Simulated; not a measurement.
We consider chalcopyrite ZnSiP2, described by PBE-D3(BJ) (PAW).

Numerical settings: plane-wave cutoff 520 eV, 10×10×10 k mesh, Fermi–Dirac smearing 0.01 eV, scalar-relativistic PAW data made under PBE.

Computed at the level's own relaxed cell.

Estimate the equilibrium volume per atom, band gap and lattice parameter c that the calculation returns.


- equilibrium volume per atom = 18.66 Å³/atom
- band gap = 1.27 eV (direct)
- lattice parameter c = 10.416 Å

Measured, for comparison: band gap 2.1 eV (temperature not stated, not corrected to a static lattice, single crystal, optical, our sources range from 2.07 to 2.30; as tabulated in Martinez et al. (2015), arXiv:1506.05371); lattice parameter c 10.450 Å (293 K, not corrected to a static lattice; as tabulated in Martinez et al. (2015), arXiv:1506.05371). Computed (rounded) less measured: band gap -0.83 eV (-0.80 eV to -1.03 eV over the range), lattice parameter c -0.3 %. A static lattice is as a rule a little smaller and stiffer than an uncorrected measurement, which narrows the difference in the lattice parameter c and would widen misses of the other sign.

Note: the bulk modulus comes from volumes at which shape and atoms were relaxed.

Computed values are for the static lattice.

The program is an electronic-structure code.
